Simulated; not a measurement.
# P₃ (doublet): one geometry, many settings

Aim: run P₃ (doublet) at one geometry under a spread of methods and options, and see what each costs and gives.

Method: the settings change from run to run; program: unnamed code, Gaussian basis.

24 further runs of the same task are left out: 9 that didn't finish, 15 set aside as unsound or not needed. Runs told in other sessions of the task aren't counted.

## 1. What is computed

The geometry is a PBE0/def2-TZVP stationary point (not a proven minimum) of the parent state, kept for this charge and spin.

3 atoms, charge 0, spin multiplicity 2.

Atoms are counted from 1 here; the program's logs count them from 0.

Bond lengths: P1–P2 2.056 Å, P2–P3 2.056 Å. Angles: P1–P2–P3 107.7°.

## 2. CISD/aug-cc-pVDZ

Contents of in.yaml:

```yaml
crystal:
  periodic: [false, false, false]
  atoms:
    - {symbol: P, position_ang: [0.000000, -0.404315, 1.659704]}
    - {symbol: P, position_ang: [0.000000, 0.808631, 0.000000]}
    - {symbol: P, position_ang: [0.000000, -0.404315, -1.659704]}
basis:
  gaussian: {orbitals: aug-cc-pVDZ}
magnetization: {spin_polarized: false, initial_magnetization: 1}
correlation: {active_space: {ras: {orbitals: [7, 1, 58], electrons: 15, max_holes: 2, max_particles: 2}, fixed_orbitals: true}}
scf: {lower_state_search: light}
```

Started as:

```sh
dft run in.yaml --threads 1 --pin off --events-out ev --progress --plain --max-ram 2393MiB
```

Log:

```text
Functional definition: HF
  name "HF"
  cite "Fock, Z. Phys. 61, 126 (1930) doi:10.1007/BF01340294"
  parent pbe
  exchange = exact_x
  correlation = 0
840 factors; integrals over basis functions are off by at most 9.2e-4 eV
mean field evaluation 1: about -27812.1292 eV, gradient 7.1e0 eV
mean field evaluation 2: about -27812.1299 eV, gradient 7.1e0 eV
mean field evaluation 4: about -27812.8084 eV, gradient 1.6e0 eV
mean field evaluation 8: about -27812.8658 eV, gradient 1.2e-1 eV
mean field evaluation 16: about -27812.8661 eV, gradient 3.3e-4 eV
mean field evaluation 32: about -27813.3018 eV, gradient 1.7e-5 eV
mean field evaluation 64: about -27812.6282 eV, gradient 1.4e0 eV
mean field evaluation 96: about -27812.3795 eV, gradient 1.1e0 eV
mean field evaluation 128: about -27813.2946 eV, gradient 4.9e-1 eV
mean field evaluation 160: about -27813.3006 eV, gradient 2.6e-1 eV
mean field evaluation 192: about -27813.3005 eV, gradient 1.9e-1 eV
mean field -27813.30178508 eV, -1022.1199880687 hartree, gradient 2.4e-6 eV, S^2 0.750000; 21 other end points of the search recorded, 0 dependent functions left out
reference -27813.30178508 eV, -1022.1199880687 hartree; 23, 22 occupied and 58, 59 virtual orbitals, 840 factors
state -27821.84634230 eV, -1022.4339947548 hartree
Total energy: -27821.84634230 eV, -1022.4339947548 hartree
```

Wall time 54 s (1 thread of Arm Neoverse V1, shared host); peak memory 0.3 GiB.

From the report: 217,182 determinants.

## 3. MRCISD+Q(relaxed)(5,4)/6-31G

Contents of in.yaml:

```yaml
crystal:
  periodic: [false, false, false]
  atoms:
    - {symbol: P, position_ang: [0.000000, -0.404315, 1.659704]}
    - {symbol: P, position_ang: [0.000000, 0.808631, 0.000000]}
    - {symbol: P, position_ang: [0.000000, -0.404315, -1.659704]}
basis:
  gaussian: {orbitals: 6-31G}
magnetization: {spin_polarized: false, initial_magnetization: 1}
correlation: {method: fic_mrcisd_q_relaxed, electrons: outside_noble_gas, active_space: {window: {electrons: 5, orbitals: 4}, states: [{multiplicity: 2, weights: [0.5, 0.5]}], root: 0}}
scf: {lower_state_search: light}
```

The command is unchanged.

Log, cut to the lines that bear on the results:

```text
Functional definition: HF
  name "HF"
  cite "Fock, Z. Phys. 61, 126 (1930) doi:10.1007/BF01340294"
  parent pbe
[...]
773 factors; integrals over basis functions are off by at most 2.9e-8 eV
[...]
mean field -27808.91432758 eV, -1021.9587519795 hartree, gradient 1.9e-6 eV, S^2 0.750000; 24 other end points of the search recorded, 0 dependent functions left out
reference -27808.28144200 eV, -1021.9354938633 hartree; 23, 22 occupied and 16, 17 virtual orbitals, 773 factors
state -27809.90822037 eV, -1021.9952768657 hartree
state -27809.15787550 eV, -1021.9677022004 hartree
contracted CI cycle   1: correlation 0.00000000 eV, 0.0000000000 hartree, residual 1.23e1 eV
contracted CI cycle   2: correlation -3.67213434 eV, -0.1349484479 hartree, residual 2.56e0 eV
contracted CI cycle   3: correlation -3.88165040 eV, -0.1426480213 hartree, residual 1.05e0 eV
[...]
contracted CI cycle   6: correlation -4.20476125 eV, -0.1545221259 hartree, residual 1.94e-1 eV
contracted CI cycle   7: correlation -4.20618060 eV, -0.1545742859 hartree, residual 9.78e-2 eV
contracted CI cycle   8: correlation -4.20657268 eV, -0.1545886946 hartree, residual 4.89e-2 eV
contracted CI cycle   9: correlation -4.20666269 eV, -0.1545920024 hartree, residual 2.23e-2 eV
contracted CI cycle  10: correlation -4.20668266 eV, -0.1545927363 hartree, residual 1.10e-2 eV
contracted CI cycle  11: correlation -4.20668741 eV, -0.1545929109 hartree, residual 5.55e-3 eV
contracted CI cycle  12: correlation -4.20668872 eV, -0.1545929590 hartree, residual 2.88e-3 eV
contracted CI cycle  13: correlation -4.20668908 eV, -0.1545929723 hartree, residual 1.46e-3 eV
contracted CI cycle  14: correlation -4.20668916 eV, -0.1545929754 hartree, residual 7.26e-4 eV
state -27809.15787550 eV, -1021.9677022004 hartree; corrected -27814.05856545 eV, -1022.1477992344 hartree
Total energy: -27814.36555418 eV, -1022.1590808618 hartree
```

Run time: 17 s. Hardware: 1 thread of Arm Neoverse V1, shared host.

From the report: 12 determinants; active occupations (of the averaged states) 1.99, 1.35, 1.03, 0.63.

## 4. BCCD(T) on ROHF/def2-SVP

Contents of in.yaml:

```yaml
crystal:
  periodic: [false, false, false]
  atoms:
    - {symbol: P, position_ang: [0.000000, -0.404315, 1.659704]}
    - {symbol: P, position_ang: [0.000000, 0.808631, 0.000000]}
    - {symbol: P, position_ang: [0.000000, -0.404315, -1.659704]}
basis:
  gaussian: {orbitals: def2-SVP}
magnetization: {spin_polarized: false, initial_magnetization: 1}
correlation: {method: bccd_t, electrons: outside_noble_gas}
scf: {lower_state_search: full}
```

The command is unchanged.

Log, cut to the lines that bear on the results:

```text
Functional definition: HF
  name "HF"
  cite "Fock, Z. Phys. 61, 126 (1930) doi:10.1007/BF01340294"
  parent pbe
[...]
476 factors; integrals over basis functions are off by at most 1.1e-3 eV
[...]
mean field -27804.04660682 eV, -1021.7798665410 hartree, gradient 1.8e-6 eV, S^2 0.750000; 34 other end points of the search recorded, 0 dependent functions left out
[...]
determinant -27804.04660682 eV, -1021.7798665410 hartree, with singles and doubles -27813.55485931 eV, -1022.1292883750 hartree
determinant -27803.55420381 eV, -1021.7617710641 hartree, with singles and doubles -27813.47470133 eV, -1022.1263426237 hartree
determinant -27803.37945630 eV, -1021.7553492117 hartree, with singles and doubles -27812.67294694 eV, -1022.0968786931 hartree
determinant -27803.11857631 eV, -1021.7457620488 hartree, with singles and doubles -27813.23115086 eV, -1022.1173923088 hartree
[...]
determinant -27803.00136960 eV, -1021.7414547815 hartree, with singles and doubles -27813.49792757 eV, -1022.1271961721 hartree
determinant -27802.92375656 eV, -1021.7386025551 hartree, with singles and doubles -27813.48905388 eV, -1022.1268700701 hartree
unrestricted determinant -27805.82401922 eV, -1021.8451852420 hartree, S^2 2.1430
15 core orbitals not correlated: weight in the atoms' cores, before any rotation towards them, 1.000 or more for the frozen orbitals, at most 0.000 for the correlated occupied ones
reference -27802.92375656 eV, -1021.7386025551 hartree; 8, 7 occupied and 31, 32 virtual orbitals, 476 factors
second order -10.02994233 eV of doubles, -0.17038460 eV of singles
cycle   1  -10.51254690 eV  change    5.3e-2 eV  update   1.7e-2
[...]
cycle  12  -10.56288143 eV  change   -2.0e-6 eV  update   6.4e-6
perturbative correction -0.92962799 eV, -0.0341631986 hartree
WARN: the results are in doubt because among natural orbitals full CI differs from the method by -0.082 eV
Total energy: -27814.41626599 eV, -1022.1609444865 hartree
In doubt: among natural orbitals full CI differs from the method by -0.082 eV
```

Run time: 50 s. Hardware: 1 thread of Arm Neoverse V1, shared host.

From the report: correlation -11.4925 eV; largest double amplitude 0.33. Mind the lines of doubt at the end of the log.

## 5. NEVPT4(SD)(9,7)/STO-3G

Contents of in.yaml:

```yaml
crystal:
  periodic: [false, false, false]
  atoms:
    - {symbol: P, position_ang: [0.000000, -0.404315, 1.659704]}
    - {symbol: P, position_ang: [0.000000, 0.808631, 0.000000]}
    - {symbol: P, position_ang: [0.000000, -0.404315, -1.659704]}
basis:
  gaussian: {orbitals: STO-3G}
magnetization: {spin_polarized: false, initial_magnetization: 1}
correlation: {method: fic_nevpt4_sd, electrons: outside_noble_gas, active_space: {window: {electrons: 9, orbitals: 7}, states: [{multiplicity: 2, weights: [1, 1]}]}}
accuracy: high
```

Launched as before.

Log, cut to the lines that bear on the results:

```text
Functional definition: HF
  name "HF"
  cite "Fock, Z. Phys. 61, 126 (1930) doi:10.1007/BF01340294"
  parent pbe
[...]
489 factors; integrals over basis functions are off by at most 4.1e-9 eV
[...]
mean field -27499.08028533 eV, -1010.5725609396 hartree, gradient 6.9e-8 eV, S^2 0.750000; 23 other end points of the search recorded, 0 dependent functions left out
[...]
reference -27497.85824427 eV, -1010.5276517593 hartree; 23, 22 occupied and 4, 5 virtual orbitals, 489 factors
state -27502.52244328 eV, -1010.6990579113 hartree
state -27501.84031297 eV, -1010.6739900849 hartree
state -27502.52244328 eV, -1010.6990579113 hartree; corrected -27504.15903291 eV, -1010.7592014710 hartree
state -27501.84031297 eV, -1010.6739900849 hartree; corrected -27503.44105206 eV, -1010.7328161612 hartree
Total energy: -27503.80004249 eV, -1010.7460088161 hartree
```

It took 11 s on 1 thread of Arm Neoverse V1, shared host.

From the report: 363 determinants; active occupations (of the averaged states) 2.00, 1.99, 1.68, 1.03, 1.00, 0.98, 0.33.

## 6. NEVPT2(5,4)/cc-pVDZ

Contents of in.yaml:

```yaml
crystal:
  periodic: [false, false, false]
  atoms:
    - {symbol: P, position_ang: [0.000000, -0.404315, 1.659704]}
    - {symbol: P, position_ang: [0.000000, 0.808631, 0.000000]}
    - {symbol: P, position_ang: [0.000000, -0.404315, -1.659704]}
basis:
  gaussian: {orbitals: cc-pVDZ}
magnetization: {spin_polarized: false, initial_magnetization: 1}
correlation: {method: sc_nevpt2, electrons: outside_noble_gas, active_space: {window: {electrons: 5, orbitals: 4}}}
output: {forces: true}
```

The command is unchanged.

Log, cut to the lines that bear on the results:

```text
Functional definition: HF
  name "HF"
  cite "Fock, Z. Phys. 61, 126 (1930) doi:10.1007/BF01340294"
  parent pbe
[...]
579 factors; integrals over basis functions are off by at most 1.1e-3 eV
[...]
mean field -27813.10085074 eV, -1022.1126038679 hartree, gradient 4.2e-6 eV, S^2 0.750000; 20 other end points of the search recorded, 0 dependent functions left out
reference -27812.62667101 eV, -1022.0951780840 hartree; 23, 22 occupied and 31, 32 virtual orbitals, 579 factors
state -27814.08265154 eV, -1022.1486843819 hartree
state -27814.08265154 eV, -1022.1486843819 hartree; corrected -27822.04092551 eV, -1022.4411455560 hartree
state -27813.50478642 eV, -1022.1274482302 hartree
state -27813.50478642 eV, -1022.1274482302 hartree; corrected -27821.55183634 eV, -1022.4231718603 hartree
state -27814.08265154 eV, -1022.1486843819 hartree; corrected -27822.04092551 eV, -1022.4411455560 hartree
[...]
WARN: the results are in doubt because the forces break the atoms' symmetry
Total energy: -27822.04092551 eV, -1022.4411455560 hartree
Atom 0 at     0.000000    -0.404315     1.659704 Å, force    -0.000000    -1.580528     0.760912 eV/Å
Atom 1 at     0.000000     0.808631     0.000000 Å, force     0.000000     2.322551    -1.147347 eV/Å
Atom 2 at     0.000000    -0.404315    -1.659704 Å, force    -0.000000    -0.742023     0.386436 eV/Å
Dipole moment:     0.000000    -0.046162    -0.019541 e Å
In doubt: the forces break the atoms' symmetry
```

Wall time 18 s (1 thread of Arm Neoverse V1, shared host).

From the report: 12 determinants; active occupations 1.99, 1.30, 1.01, 0.70. The program marks this result as in doubt; its last lines say why.

## 7. MRCISD+Q(5,4)/STO-3G

Contents of in.yaml:

```yaml
crystal:
  periodic: [false, false, false]
  atoms:
    - {symbol: P, position_ang: [0.000000, -0.404315, 1.659704]}
    - {symbol: P, position_ang: [0.000000, 0.808631, 0.000000]}
    - {symbol: P, position_ang: [0.000000, -0.404315, -1.659704]}
basis:
  gaussian: {orbitals: STO-3G}
magnetization: {spin_polarized: false, initial_magnetization: 1}
correlation: {method: fic_mrcisd_q, electrons: outside_noble_gas, active_space: {window: {electrons: 5, orbitals: 4}, states: [{multiplicity: 2, weights: [1, 0.5, 1]}]}}
```

Launched as before.

Log, cut to the lines that bear on the results:

```text
Functional definition: HF
  name "HF"
  cite "Fock, Z. Phys. 61, 126 (1930) doi:10.1007/BF01340294"
  parent pbe
[...]
469 factors; integrals over basis functions are off by at most 2.7e-8 eV
[...]
mean field -27499.08028530 eV, -1010.5725609386 hartree, gradient 4.8e-6 eV, S^2 0.750000; 23 other end points of the search recorded, 0 dependent functions left out
reference -27497.85824425 eV, -1010.5276517583 hartree; 23, 22 occupied and 4, 5 virtual orbitals, 469 factors
state -27500.65460603 eV, -1010.6304161585 hartree
state -27499.44670082 eV, -1010.5860264608 hartree
state -27499.43832328 eV, -1010.5857185918 hartree
contracted CI cycle   1: correlation 0.00000000 eV, 0.0000000000 hartree, residual 9.68e0 eV
contracted CI cycle   2: correlation -2.80058366 eV, -0.1029195511 hartree, residual 2.30e0 eV
[...]
contracted CI cycle   6: correlation -3.37801901 eV, -0.1241399088 hartree, residual 2.77e-1 eV
contracted CI cycle   7: correlation -3.38224889 eV, -0.1242953541 hartree, residual 1.63e-1 eV
contracted CI cycle   8: correlation -3.38349246 eV, -0.1243410545 hartree, residual 7.50e-2 eV
contracted CI cycle   9: correlation -3.38374395 eV, -0.1243502965 hartree, residual 3.34e-2 eV
contracted CI cycle  10: correlation -3.38379462 eV, -0.1243521588 hartree, residual 1.44e-2 eV
contracted CI cycle  11: correlation -3.38380315 eV, -0.1243524720 hartree, residual 5.88e-3 eV
contracted CI cycle  12: correlation -3.38380465 eV, -0.1243525271 hartree, residual 2.54e-3 eV
contracted CI cycle  13: correlation -3.38380493 eV, -0.1243525376 hartree, residual 1.11e-3 eV
contracted CI cycle  14: correlation -3.38380498 eV, -0.1243525394 hartree, residual 5.09e-4 eV
state -27499.43832328 eV, -1010.5857185918 hartree; corrected -27503.78424420 eV, -1010.7454282397 hartree
Total energy: -27503.96569230 eV, -1010.7520963344 hartree
```

Run time: 10 s. Hardware: 1 thread of Arm Neoverse V1, shared host.

From the report: 24 determinants; active occupations (of the averaged states) 2.00, 1.14, 1.01, 0.86.

## 8. HF (ROHF)/cc-pVDZ

Contents of in.yaml:

```yaml
crystal:
  periodic: [false, false, false]
  atoms:
    - {symbol: P, position_ang: [0.000000, -0.404315, 1.659704]}
    - {symbol: P, position_ang: [0.000000, 0.808631, 0.000000]}
    - {symbol: P, position_ang: [0.000000, -0.404315, -1.659704]}
basis:
  gaussian: {orbitals: cc-pVDZ}
magnetization: {spin_polarized: false, initial_magnetization: 1}
hamiltonian: {xc: hf}
output: {orbitals: {seedname: orbitals}}
```

Launched as before.

Log, cut to the lines that bear on the results:

```text
Functional definition: HF
  name "HF"
  cite "Fock, Z. Phys. 61, 126 (1930) doi:10.1007/BF01340294"
  parent pbe
[...]
579 factors; integrals over basis functions are off by at most 1.1e-3 eV
[...]
mean field -27813.10085074 eV, -1022.1126038679 hartree, gradient 1.5e-5 eV, S^2 0.750000; 9 other end points of the search recorded, 0 dependent functions left out
reference -27813.10085074 eV, -1022.1126038679 hartree; 23, 22 occupied and 31, 32 virtual orbitals, 579 factors
Total energy: -27813.10085074 eV, -1022.1126038679 hartree
```

Run time: 3.9 s. Hardware: 1 thread of Arm Neoverse V1, shared host.

## 9. NEVPT2(1,4)/6-31G

Edit in.yaml of step 8 so:

```diff
@@ -7,5 +7,4 @@
 basis:
-  gaussian: {orbitals: cc-pVDZ}
+  gaussian: {orbitals: 6-31G}
 magnetization: {spin_polarized: false, initial_magnetization: 1}
-hamiltonian: {xc: hf}
-output: {orbitals: {seedname: orbitals}}
+correlation: {method: sc_nevpt2, electrons: valence, active_space: {window: {electrons: 1, orbitals: 4}, states: [{multiplicity: 2, weights: [1, 1, 1]}], root: 1}}
```

Same command.

Log, cut to the lines that bear on the results:

```text
Functional definition: HF
  name "HF"
  cite "Fock, Z. Phys. 61, 126 (1930) doi:10.1007/BF01340294"
  parent pbe
[...]
773 factors; integrals over basis functions are off by at most 2.9e-8 eV
[...]
mean field -27808.91432758 eV, -1021.9587519795 hartree, gradient 1.9e-6 eV, S^2 0.750000; 24 other end points of the search recorded, 0 dependent functions left out
reference -27808.28144200 eV, -1021.9354938633 hartree; 23, 22 occupied and 16, 17 virtual orbitals, 773 factors
state -27808.22745532 eV, -1021.9335098894 hartree
state -27807.98287329 eV, -1021.9245216656 hartree
state -27806.88191890 eV, -1021.8840623379 hartree
state -27808.22745532 eV, -1021.9335098894 hartree; corrected -27813.51601832 eV, -1022.1278609950 hartree
state -27807.98287329 eV, -1021.9245216656 hartree; corrected -27813.48949695 eV, -1022.1268863526 hartree
state -27806.88191890 eV, -1021.8840623379 hartree; corrected -27810.91564020 eV, -1022.0322988617 hartree
WARN: 1 active orbitals are nearly empty or full. The corrections depend on them more than the energy does, and are more stable in an active space without them
Total energy: -27813.48949695 eV, -1022.1268863526 hartree
```

It took 8.5 s on 1 thread of Arm Neoverse V1, shared host.

From the report: 2 determinants; active occupations (of the averaged states) 0.33, 0.33, 0.33, 0.00. The report marks this result as in doubt.

## 10. NEVPT2(9,7)/STO-3G

Contents of in.yaml:

```yaml
crystal:
  periodic: [false, false, false]
  atoms:
    - {symbol: P, position_ang: [0.000000, -0.404315, 1.659704]}
    - {symbol: P, position_ang: [0.000000, 0.808631, 0.000000]}
    - {symbol: P, position_ang: [0.000000, -0.404315, -1.659704]}
basis:
  gaussian: {orbitals: STO-3G, point_charges: [{charge: 1.00, position_ang: [4.629, 0.765, -0.611]}]}
magnetization: {spin_polarized: false, initial_magnetization: 1}
correlation: {method: sc_nevpt2, electrons: outside_noble_gas, active_space: {window: {electrons: 9, orbitals: 7}}}
scf: {lower_state_search: off}
```

The command is unchanged.

Log, cut to the lines that bear on the results:

```text
Functional definition: HF
  name "HF"
  cite "Fock, Z. Phys. 61, 126 (1930) doi:10.1007/BF01340294"
  parent pbe
[...]
285 factors; integrals over basis functions are off by at most 1.3e-5 eV
[...]
mean field -27499.07696117 eV, -1010.5724387792 hartree, gradient 4.2e-6 eV, S^2 0.750000; 0 other end points of the search recorded, 0 dependent functions left out
reference -27499.07696117 eV, -1010.5724387792 hartree; 23, 22 occupied and 4, 5 virtual orbitals, 285 factors
state -27502.46633200 eV, -1010.6969958600 hartree
state -27502.46633200 eV, -1010.6969958600 hartree; corrected -27503.75556792 eV, -1010.7443744059 hartree
Total energy: -27503.75556792 eV, -1010.7443744059 hartree
Checks for a lower state left out: stability, starts, cluster_reference, orbital_swaps, neighbouring_geometries, increment
```

It took 1.6 s on 1 thread of Arm Neoverse V1, shared host.

From the report: 735 determinants; active occupations 2.00, 1.99, 1.71, 1.04, 1.00, 0.97, 0.29.

## 11. All runs side by side

 † marks a result that the program doubts.

| level | correlated | functions | energy (eV) | time |
| --- | --- | --- | --- | --- |
| CISD/aug-cc-pVDZ | outside noble gas | 81 | -27821.8463 | 54 s |
| MRCISD+Q(relaxed)(5,4)/6-31G (lowest root of an average) | outside noble gas | 39 | -27814.3656 | 17 s |
| BCCD(T) on ROHF/def2-SVP † | outside noble gas | 54 | -27814.4163 | 50 s |
| NEVPT4(SD)(9,7)/STO-3G (mean of several states) | outside noble gas | 27 | -27503.8000 | 11 s |
| NEVPT2(5,4)/cc-pVDZ † | outside noble gas | 54 | -27822.0409 | 18 s |
| MRCISD+Q(5,4)/STO-3G (mean of several states) | outside noble gas | 27 | -27503.9657 | 10 s |
| HF (ROHF)/cc-pVDZ |  | 54 | -27813.1009 | 3.9 s |
| NEVPT2(1,4)/6-31G (excited root 1 of an average) † | valence | 39 | -27813.4895 | 8.5 s |
| NEVPT2(9,7)/STO-3G (beside a point charge) | outside noble gas | 27 | -27503.7556 | 1.6 s |

## 12. Results

| quantity | value |
| --- | --- |
| runs | 9 |
| quickest | NEVPT2(9,7)/STO-3G (beside a point charge), 1.6 s |
| slowest | CISD/aug-cc-pVDZ, 54 s |

What this shows: Total energies in different bases, with other cores or another treatment of relativity can't be set against each other. CISD/aug-cc-pVDZ took 34 times as long as NEVPT2(9,7)/STO-3G (beside a point charge); the jobs differ in more than the method.
